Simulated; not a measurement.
# AlPH (quartet): one geometry, many settings at distance P2–H3 = 3.094 Å

What do other methods and options give for AlPH (quartet) at this geometry, and how long do they take?

Program: an electronic-structure code, Gaussian basis. Level of theory: the settings change from run to run. These are calculated values, not measurements.

12 further runs of the same task are left out: 10 that didn't finish, 2 set aside as unsound or not needed.

### 1 What is computed

The geometry derives from a PBE0/def2-TZVP stationary point (not a proven minimum). One bond is set to the value named and the two fragments are kept rigid.

3 atoms, charge 0, spin multiplicity 4.

Atoms are counted from 1 here; the program's logs count them from 0.

Bond lengths: Al1–P2 2.392 Å.

As a file:

```
Al    0.0000    0.0069    1.3060
P     0.0000   -0.1016   -1.0832
H     0.0000    2.9360   -1.6715
```

### 2 CCSD/6-31G

Contents of in.yaml:

```yaml
crystal:
  periodic: [false, false, false]
  atoms:
    - {symbol: Al, position_ang: [0.000000, 0.006918, 1.305970]}
    - {symbol: P, position_ang: [0.000000, -0.101569, -1.083249]}
    - {symbol: H, position_ang: [0.000000, 2.935999, -1.671483]}
basis:
  gaussian: {orbitals: 6-31G}
magnetization: {spin_polarized: true, initial_magnetization: 3}
hamiltonian: {xc: {name: B3LYP}}
correlation: {method: ccsd, electrons: outside_noble_gas}
accuracy: high
scf: {omitted_lower_state_checks: [cluster_reference]}
```

The run is started by

```console
dft run in.yaml --threads 1 --pin off --events-out ev --progress --plain --max-ram 2393MiB
```

Log, shortened:

```text
Functional definition: B3LYP
  name "B3LYP"
  cite "Stephens, Devlin, Chabalowski & Frisch, J. Phys. Chem. 98, 11623 (1994) doi:10.1021/j100096a001"
  cite "Becke, Phys. Rev. A 38, 3098 (1988) doi:10.1103/PhysRevA.38.3098"
  cite "Lee, Yang & Parr, Phys. Rev. B 37, 785 (1988) doi:10.1103/PhysRevB.37.785"
  cite "Vosko, Wilk & Nusair, Can. J. Phys. 58, 1200 (1980) doi:10.1139/p80-159"
[...]
575 factors; integrals over basis functions are off by at most 3.3e-9 eV
[...]
mean field -15896.55050299 eV, -584.1874559159 hartree, gradient 3.2e-8 eV, S^2 3.770747; 11 other end points of the search recorded, 0 dependent functions left out
10 core orbitals not correlated: weight in the atoms' cores, before any rotation towards them, 1.000 or more for the frozen orbitals, at most 0.000 for the correlated occupied ones
reference -15865.03285124 eV, -583.0292035774 hartree; 6, 3 occupied and 12, 15 virtual orbitals, 575 factors
second order -1.88932241 eV of doubles, -0.20766057 eV of singles
cycle   1  -2.24703046 eV  change   -1.5e-1 eV  update   9.6e-2
[...]
cycle  36  -2.48476867 eV  change  -1.8e-10 eV  update   1.0e-9
Total energy: -15867.51761990 eV, -583.1205171417 hartree
Checks for a lower state left out: cluster_reference
```

Wall time 14 s (1 thread of Arm Neoverse V2, shared host).

From the report: ⟨S²⟩ of the determinant 3.771 (pure quartet: 3.75); correlation -2.4848 eV; T1 0.028; largest double amplitude 0.09. The orbitals are Kohn-Sham ones, so correlation energy and T1 don't compare with those on Hartree-Fock orbitals.

### 3 BCCD on ROHF/def2-mTZVP

Contents of in.yaml:

```yaml
crystal:
  periodic: [false, false, false]
  atoms:
    - {symbol: Al, position_ang: [0.000000, 0.006918, 1.305970]}
    - {symbol: P, position_ang: [0.000000, -0.101569, -1.083249]}
    - {symbol: H, position_ang: [0.000000, 2.935999, -1.671483]}
basis:
  gaussian: {orbitals: def2-mTZVP}
magnetization: {spin_polarized: false, initial_magnetization: 3}
correlation: {method: bccd, electrons: valence, diis_vectors: 2}
```

Launched as before.

Log, shortened:

```text
Functional definition: HF
  name "HF"
  cite "Fock, Z. Phys. 61, 126 (1930) doi:10.1007/BF01340294"
  parent pbe
[...]
402 factors; integrals over basis functions are off by at most 6.9e-4 eV
[...]
mean field -15867.21230503 eV, -583.1092970271 hartree, gradient 2.1e-6 eV, S^2 3.750000; 18 other end points of the search recorded, 0 dependent functions left out
[...]
determinant -15867.21230503 eV, -583.1092970271 hartree, with singles and doubles -15871.03208284 eV, -583.2496712724 hartree
determinant -15866.60419551 eV, -583.0869494142 hartree, with singles and doubles -15870.79708195 eV, -583.2410351489 hartree
determinant -15866.55269445 eV, -583.0850567854 hartree, with singles and doubles -15870.72426975 eV, -583.2383593500 hartree
determinant -15863.85493574 eV, -582.9859159812 hartree, with singles and doubles -15867.47919998 eV, -583.1191052357 hartree
determinant -15863.79395474 eV, -582.9836749711 hartree, with singles and doubles -15867.43797962 eV, -583.1175904153 hartree
determinant -15867.21230503 eV, -583.1092970271 hartree, with singles and doubles -15871.02995050 eV, -583.2495929103 hartree
determinant -15866.60419551 eV, -583.0869494142 hartree, with singles and doubles -15870.79690373 eV, -583.2410285996 hartree
determinant -15866.55269445 eV, -583.0850567854 hartree, with singles and doubles -15870.72253677 eV, -583.2382956641 hartree
10 core orbitals not correlated: weight in the atoms' cores, before any rotation towards them, 1.000 or more for the frozen orbitals, at most 0.000 for the correlated occupied ones
reference -15867.21230503 eV, -583.1092970271 hartree; 6, 3 occupied and 31, 34 virtual orbitals, 402 factors
second order -2.94433259 eV of doubles, -0.07377531 eV of singles
cycle   1  -3.81784555 eV  change   -2.0e-4 eV  update   4.9e-3
[...]
cycle  17  -3.81412880 eV  change    2.4e-6 eV  update   1.1e-5
Total energy: -15871.02643383 eV, -583.2494636750 hartree
```

It took 8.5 s on 1 thread of Arm Neoverse V2, shared host.

From the report: correlation -3.8141 eV; largest double amplitude 0.06.

### 4 MRCISD+Q(relaxed)(9,8)/STO-3G

in.yaml, as its differences from that of step 3:

```diff
@@ -7,4 +7,4 @@
 basis:
-  gaussian: {orbitals: def2-mTZVP}
+  gaussian: {orbitals: STO-3G}
 magnetization: {spin_polarized: false, initial_magnetization: 3}
-correlation: {method: bccd, electrons: valence, diis_vectors: 2}
+correlation: {method: fic_mrcisd_q_relaxed, electrons: valence, active_space: {window: {electrons: 9, orbitals: 8}, states: [{multiplicity: 4, weights: [1, 1, 0.5, 0.5]}]}}
```

Same command.

Log, shortened:

```text
Functional definition: HF
  name "HF"
  cite "Fock, Z. Phys. 61, 126 (1930) doi:10.1007/BF01340294"
  parent pbe
[...]
303 factors; integrals over basis functions are off by at most 2.8e-8 eV
[...]
mean field -15681.40857328 eV, -576.2811358275 hartree, gradient 1.5e-6 eV, S^2 3.750000; 8 other end points of the search recorded, 0 dependent functions left out
reference -15681.40857328 eV, -576.2811358275 hartree; 16, 13 occupied and 3, 6 virtual orbitals, 303 factors
state -15682.36016574 eV, -576.3161062055 hartree
state -15681.37949025 eV, -576.2800670458 hartree
state -15680.68286461 eV, -576.2544665258 hartree
state -15679.79139830 eV, -576.2217057432 hartree
contracted CI cycle   1: correlation 0.00000000 eV, 0.0000000000 hartree, residual 2.76e0 eV
contracted CI cycle   2: correlation -0.34572772 eV, -0.0127052595 hartree, residual 1.12e0 eV
[...]
contracted CI cycle  10: correlation -0.76687790 eV, -0.0281822431 hartree, residual 1.55e-2 eV
contracted CI cycle  11: correlation -0.76688538 eV, -0.0281825178 hartree, residual 7.35e-3 eV
contracted CI cycle  12: correlation -0.76688728 eV, -0.0281825877 hartree, residual 2.93e-3 eV
contracted CI cycle  13: correlation -0.76688766 eV, -0.0281826016 hartree, residual 1.44e-3 eV
state -15679.31972031 eV, -576.2043718968 hartree; corrected -15680.11834491 eV, -576.2337208095 hartree
state -15682.36016574 eV, -576.3161062055 hartree; corrected -15682.77191066 eV, -576.3312375522 hartree
state -15681.37949025 eV, -576.2800670458 hartree; corrected -15681.81696839 eV, -576.2961440710 hartree
state -15680.68286461 eV, -576.2544665258 hartree; corrected -15682.00107976 eV, -576.3029100391 hartree
state -15679.79139830 eV, -576.2217057432 hartree; corrected -15680.09394704 eV, -576.2328242043 hartree
the orbitals are reached from those of the next higher spin: the first search ends at -15681.13419124 eV, -576.2710524734 hartree
Total energy: -15681.87879748 eV, -576.2984162483 hartree
```

Wall time 21 s (1 thread of Arm Neoverse V2, shared host).

From the report: 882 determinants; active occupations (of the averaged states) 1.99, 1.94, 1.34, 1.29, 1.17, 0.99, 0.25, 0.04.

### 5 BCCD(T) on UHF/6-31G

Contents of in.yaml:

```yaml
crystal:
  periodic: [false, false, false]
  atoms:
    - {symbol: Al, position_ang: [0.000000, 0.006918, 1.305970]}
    - {symbol: P, position_ang: [0.000000, -0.101569, -1.083249]}
    - {symbol: H, position_ang: [0.000000, 2.935999, -1.671483]}
basis:
  gaussian: {orbitals: 6-31G}
magnetization: {spin_polarized: true, initial_magnetization: 3}
correlation: {method: bccd_t, electrons: all}
accuracy: high
scf: {omitted_lower_state_checks: [cluster_reference]}
output: {forces: true}
```

The command is unchanged.

Log, shortened:

```text
Functional definition: HF
  name "HF"
  cite "Fock, Z. Phys. 61, 126 (1930) doi:10.1007/BF01340294"
  parent pbe
[...]
575 factors; integrals over basis functions are off by at most 3.3e-9 eV
[...]
mean field -15865.74112518 eV, -583.0552321649 hartree, gradient 2.7e-8 eV, S^2 3.910776; 21 other end points of the search recorded, 0 dependent functions left out
reference -15865.74112518 eV, -583.0552321649 hartree; 16, 13 occupied and 12, 15 virtual orbitals, 575 factors
second order -1.43547201 eV of doubles, -0.00000000 eV of singles
cycle   1  -1.75808024 eV  change   -3.2e-1 eV  update   7.7e-2
[...]
cycle 296  -2.02939602 eV  change   -1.5e-9 eV  update   2.2e-9
perturbative correction -0.10617673 eV, -0.0039019229 hartree
WARN: the results are in doubt because among natural orbitals the method converges to other amplitudes
[...]
Total energy: -15867.87669794 eV, -583.1337130161 hartree
Atom 0 at     0.000000     0.006918     1.305970 Å, force     0.000000    -0.016182    -0.257072 eV/Å
Atom 1 at     0.000000    -0.101569    -1.083249 Å, force    -0.000000    -0.018834     0.267400 eV/Å
Atom 2 at     0.000000     2.935999    -1.671483 Å, force     0.000000     0.035016    -0.010328 eV/Å
Dipole moment:     0.000000    -0.145407     0.563509 e Å
In doubt: among natural orbitals the method converges to other amplitudes
Checks for a lower state left out: cluster_reference
```

Wall time 41 s (1 thread of Arm Neoverse V2, shared host).

From the report: ⟨S²⟩ of the determinant 3.911 (pure quartet: 3.75); correlation -2.1356 eV; largest double amplitude 0.09. Mind the lines of doubt at the end of the log.

### 6 CCSDT on UHF/cc-pVDZ

in.yaml, as its differences from that of step 5:

```diff
@@ -7,5 +7,5 @@
 basis:
-  gaussian: {orbitals: 6-31G}
+  gaussian: {orbitals: cc-pVDZ}
 magnetization: {spin_polarized: true, initial_magnetization: 3}
-correlation: {method: bccd_t, electrons: all}
+correlation: {method: ccsdt, electrons: valence}
 accuracy: high
```

Launched as before.

Log, shortened:

```text
Functional definition: HF
  name "HF"
  cite "Fock, Z. Phys. 61, 126 (1930) doi:10.1007/BF01340294"
  parent pbe
[...]
805 factors; integrals over basis functions are off by at most 3.7e-9 eV
[...]
mean field -15867.39907148 eV, -583.1161605674 hartree, gradient 8.9e-8 eV, S^2 3.916376; 21 other end points of the search recorded, 0 dependent functions left out
10 core orbitals not correlated: weight in the atoms' cores, before any rotation towards them, 1.000 or more for the frozen orbitals, at most 0.000 for the correlated occupied ones
reference -15867.39907148 eV, -583.1161605674 hartree; 6, 3 occupied and 25, 28 virtual orbitals, 805 factors
second order -3.06137680 eV of doubles, -0.00000000 eV of singles
cycle   1  -3.65382994 eV  change   -5.9e-1 eV  update   8.9e-2
[...]
cycle  58  -4.18245200 eV  change  -3.2e-11 eV  update   1.1e-9
[...]
Total energy: -15871.58152347 eV, -583.2698628433 hartree
Atom 0 at     0.000000     0.006918     1.305970 Å, force     0.000000    -0.013293     0.509542 eV/Å
Atom 1 at     0.000000    -0.101569    -1.083249 Å, force    -0.000000    -0.175014    -0.444422 eV/Å
Atom 2 at     0.000000     2.935999    -1.671483 Å, force     0.000000     0.188307    -0.065121 eV/Å
Dipole moment:    -0.000000    -0.055641     0.141047 e Å
Checks for a lower state left out: cluster_reference
```

Wall time 1.9 min (1 thread of Arm Neoverse V2, shared host); peak memory 0.48 GiB.

From the report: ⟨S²⟩ of the determinant 3.916 (pure quartet: 3.75); correlation -4.1825 eV; T1 0.054; largest double amplitude 0.06.

### 7 The runs in one table

Where basis and cores are those of an earlier FCI/6-31G run (-15867.7445 eV), and the state is the same kind, the miss against it is given. † marks a result that the program doubts.

| level | correlated | functions | energy (eV) | from FCI (meV) | time |
| --- | --- | --- | --- | --- | --- |
| CCSD/6-31G (on B3LYP orbitals) | outside noble gas | 28 | -15867.5176 | 226.9 | 14 s |
| BCCD on ROHF/def2-mTZVP | valence | 47 | -15871.0264 |  | 8.5 s |
| MRCISD+Q(relaxed)(9,8)/STO-3G (mean of several states) | valence | 19 | -15681.8788 |  | 21 s |
| BCCD(T) on UHF/6-31G † | all | 28 | -15867.8767 |  | 41 s |
| CCSDT on UHF/cc-pVDZ | valence | 41 | -15871.5815 |  | 1.9 min |

### 8 Outcome

| quantity | value |
| --- | --- |
| runs | 5 |
| quickest | BCCD on ROHF/def2-mTZVP, 8.5 s |
| slowest | CCSDT on UHF/cc-pVDZ, 1.9 min |

In words: Total energies in different bases, with other cores or another treatment of relativity can't be set against each other. CCSDT on UHF/cc-pVDZ took 14 times as long as BCCD on ROHF/def2-mTZVP; the jobs differ in more than the method. Cores frozen from Kohn-Sham orbitals shift the total energy.
